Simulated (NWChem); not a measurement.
# CS (carbon monosulfide) at TDA-PW91/jorge-DZP-DKH (DKH2)

Wanted: the vertical excitations of CS (carbon monosulfide). 

Program for the calculation: NWChem 7.3.0.

1 further run of the same task is left out (it didn't finish).

### 1 The structure to begin with

CS has 2 atoms, charge 0, and is taken as a singlet. As SMILES, `[C-]#[S+]`. Geometry: the measured bond length.

Bond lengths: C1–S2 1.535 Å.

### 2 The vertical excitations at TDA-PW91/jorge-DZP-DKH (DKH2)

The input, struct.nw:

```
start struct
title "CS PW91"
memory 2200 mb

geometry noautosym nocenter
 zmatrix
   C
   S 1 1.534941
 end
end

basis spherical bse
 * library jorge-DZP-DKH
end

relativistic
 douglas-kroll dkh
end

dft
 xc xperdew91 perdew91
 grid fine
 mulliken
 noprint "final vectors analysis"
end

tddft
 cis
 nroots 10
 notriplet
end

task tddft energy
```

The run is started by

```bash
nwchem struct.nw > struct.out
```

Q: Predict the results. Wanted: ground-state or mean-field energy; dipole moment; lowest singlet excitation energy.

Answer, from the run:

At TDA-PW91/jorge-DZP-DKH (DKH2):

```
                                               quantity          value
                      ground-state or mean-field energy  -437.30395 Eh
dipole moment (of the density that the program reports)         1.87 D
                       lowest singlet excitation energy        5.00 eV
```

In words: The brightest of the 10 transitions from the ground state lies at 11.62 eV (107 nm, f = 0.313, degenerate roots summed); the lowest, at 5.00 eV, has f = 0.012. The measured dipole moment is 1.98 D (NIST CCCBDB); the computed value is 0.11 D (5 %) too low.

**Sources of the measured values.**

NIST CCCBDB quotes, for the gas: dipole moment 1.98 D.

Cost: the NWChem run behind this (2 atoms in its input) needed 9.6 s (wall time) on one thread of AMD EPYC 7B13 (Zen 3). The host was shared with other jobs, which can slow a run.
